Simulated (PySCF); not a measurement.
# OH− (hydroxide) at M06-2X/aug-cc-pVTZ

What is the energy change on altering one bond length of OH− (hydroxide) at M06-2X/aug-cc-pVTZ? Input form: a Python script.

Program for the calculation: PySCF 2.14.0.

2 further runs of the same task are left out: 2 set aside as unsound or not needed.

### 1 The system as given

The species is OH− (2 atoms), meant as a singlet with charge -1. SMILES: `[OH-]`. Geometry: relaxed at PBE0-D4/def2-TZVPD.

Bond lengths: O1–H2 0.964 Å.

### 2 A single-point energy at M06-2X/aug-cc-pVTZ

The input, job.py:

```python
# [OH-]
from pyscf import gto, dft

system = gto.Mole()
system.atom = '''
O        0.411800      -0.131800       0.212500
H       -0.411800       0.131800      -0.212500
'''
system.charge = -1
system.max_memory = 1860
system.basis = 'aug-cc-pvtz'
system.spin = 0
system.verbose = 3
system.build()

ks = dft.RKS(system)
ks.xc = 'm06-2x'
ks.grids.level = 5
ks.conv_tol = 1e-10
ks.kernel()
if not ks.converged:
    ks = ks.newton().run(ks.mo_coeff, ks.mo_occ)

e_tot = ks.e_tot
print('Final energy', e_tot)
```

Command:

```console
$ OMP_NUM_THREADS=1 python job.py
```

Output:

```text
converged SCF energy = -75.7957911204195
Final energy -75.7957911204195
```

Run time: 9.3 s. Hardware: 1 thread of Intel Xeon at 2.70GHz, shared host; peak memory 0.35 GiB.

### 3 The distorted shape, same level

The input, input.py:

```python
from pyscf import gto, dft

mol = gto.M(
    atom=[
    ('O', (0.823580, -0.263594, 0.424990)),
    ('H', (-0.411800, 0.131800, -0.212500)),
],
    spin=0,
    max_memory=1860,
    verbose=4,
    basis='aug-cc-pvtz',
    charge=-1,
)

calc0 = dft.RKS(mol, xc='m06-2x')
calc0.conv_tol = 1e-10
calc0.grids.level = 5
calc0.kernel()
if not calc0.converged:
    calc0 = calc0.newton().run(calc0.mo_coeff, calc0.mo_occ)

etot = calc0.e_tot
print('E(%s) = %.9f' % ('M06-2X', etot))
```

Command:

```console
$ OMP_NUM_THREADS=1 python input.py
```

Output:

```text
PySCF version 2.14.0

[INPUT] num. atoms = 2
[INPUT] num. electrons = 10
[INPUT] charge = -1
[INPUT] spin (= nelec alpha-beta = 2S) = 0
[INPUT] symmetry False subgroup None
[INPUT] Mole.unit = angstrom
[INPUT] Symbol           X                Y                Z      unit          X                Y                Z       unit  Magmom
[INPUT]  1 O      0.823580000000  -0.263594000000   0.424990000000 AA    1.556340641669  -0.498120468079   0.803114705679 Bohr   0.0
[INPUT]  2 H     -0.411800000000   0.131800000000  -0.212500000000 AA   -0.778189218096   0.249065903218  -0.401566801470 Bohr   0.0

nuclear repulsion = 2.92909160501037
number of shells = 22
number of NR pGTOs = 83
number of NR cGTOs = 69
basis = aug-cc-pvtz
ecp = {}

******** <class 'pyscf.dft.rks.RKS'> ********
method = RKS
initial guess = minao
damping factor = 0
level_shift factor = 0
DIIS = <class 'pyscf.scf.diis.CDIIS'>
diis_start_cycle = 1
diis_space = 8
diis_damp = 0
SCF conv_tol = 1e-10
SCF conv_tol_grad = None
SCF max_cycles = 50
direct_scf = True
direct_scf_tol = 1e-13
XC library pyscf.dft.libxc version 7.0.0
    S. Lehtola, C. Steigemann, M. J.T. Oliveira, and M. A.L. Marques.,  SoftwareX 7, 1–5 (2018)
XC functionals = m06-2x
    Y. Zhao and D. G. Truhlar.,  Theor. Chem. Acc. 120, 215 (2008)
    Y. Zhao and D. G. Truhlar.,  Theor. Chem. Acc. 120, 215 (2008)
radial grids:
    Treutler-Ahlrichs [JCP 102, 346 (1995); DOI:10.1063/1.469408] (M4) radial grids

becke partition: Becke, JCP 88, 2547 (1988); DOI:10.1063/1.454033
pruning grids: <function nwchem_prune>
grids dens level: 5
symmetrized grids: False
atomic radii adjust function: <function treutler_atomic_radii_adjust>
small_rho_cutoff = 0
Set gradient conv threshold to 1e-05
Initial guess from minao.
tot grids = 66520
init E= -75.2993863905996
  HOMO = -0.380629450550808  LUMO = -0.0803670550986499  gap/eV = 8.17056
cycle= 1 E= -75.4324977894169  delta_E= -0.133  |g|= 1.03  |ddm|= 0.697

WARN: HOMO 0.238528122471813 == LUMO 0.238528260844354

cycle= 2 E= -72.3200784925242  delta_E= 3.11  |g|=  2.8  |ddm|= 14.8
  HOMO = -0.106709379365268  LUMO = 0.105513724715486  gap/eV = 5.77488
cycle= 3 E= -75.6725987974162  delta_E= -3.35  |g|= 0.371  |ddm|= 14.8
  HOMO = -0.0406612144435306  LUMO = 0.141640436581708  gap/eV = 4.96068
cycle= 4 E= -75.7091734064088  delta_E= -0.0366  |g|= 0.0912  |ddm|= 0.191
  HOMO = -0.0399911178473727  LUMO = 0.144748740769932  gap/eV = 5.02703
cycle= 5 E= -75.7111712749433  delta_E= -0.002  |g|= 0.0213  |ddm|= 0.0511
  HOMO = -0.0386478362571814  LUMO = 0.145971279644369  gap/eV = 5.02374
cycle= 6 E= -75.7112930788835  delta_E= -0.000122  |g|= 0.00193  |ddm|= 0.0238
  HOMO = -0.0389473905652  LUMO = 0.145950678020307  gap/eV = 5.03133
cycle= 7 E= -75.7112954287435  delta_E= -2.35e-06  |g|= 0.00269  |ddm|= 0.00875
  HOMO = -0.0393210290514454  LUMO = 0.145946459547845  gap/eV = 5.04139
cycle= 8 E= -75.7112969928851  delta_E= -1.56e-06  |g|= 0.00114  |ddm|= 0.00185
  HOMO = -0.0396374870646906  LUMO = 0.145913885073316  gap/eV = 5.04911
cycle= 9 E= -75.7112973213607  delta_E= -3.28e-07  |g|= 4.64e-05  |ddm|= 0.000984
  HOMO = -0.0396346614876924  LUMO = 0.145916013878306  gap/eV = 5.04909
cycle= 10 E= -75.7112973221364  delta_E= -7.76e-10  |g|= 2.18e-05  |ddm|= 6.15e-05
  HOMO = -0.0396309238985856  LUMO = 0.145916687465029  gap/eV = 5.04901
cycle= 11 E= -75.711297322269  delta_E= -1.33e-10  |g|= 1.21e-06  |ddm|= 1.77e-05
  HOMO = -0.0396307564435675  LUMO = 0.145916739429019  gap/eV = 5.04900
cycle= 12 E= -75.7112973222697  delta_E= -7.39e-13  |g|= 1.4e-07  |ddm|= 2.81e-06
  HOMO = -0.0396307858754006  LUMO = 0.145916739104941  gap/eV = 5.04901
Extra cycle  E= -75.7112973222696  delta_E= 9.95e-14  |g|= 5.62e-08  |ddm|= 5.76e-07
converged SCF energy = -75.7112973222696
E(M06-2X) = -75.711297322
```

Wall time 7.8 s (1 thread of Intel Xeon at 2.70GHz, shared host); peak memory 0.35 GiB.

### 4 Results

Level: M06-2X/aug-cc-pVTZ.

| quantity | value |
| --- | --- |
| first shape: total energy | -75.79579 Eh |
| first shape: HOMO energy | -0.66 eV |
| first shape: LUMO energy | 3.99 eV |
| first shape: HOMO–LUMO gap (to an unbound level, set by the basis) | 4.65 eV |
| distorted shape: total energy | -75.71130 Eh |
| distorted shape: HOMO energy | -1.08 eV |
| distorted shape: LUMO energy | 3.97 eV |
| distorted shape: HOMO–LUMO gap (to an unbound level, set by the basis) | 5.05 eV |
| energy change with the O1–H2 bond stretched from 0.964 to 1.445 Å | 2.299 eV |

What this shows: With the O1–H2 bond stretched from 0.964 to 1.445 Å the energy rises by 2.30 eV (222 kJ/mol). The first shape isn't relaxed at this level, so the change isn't measured from a minimum.
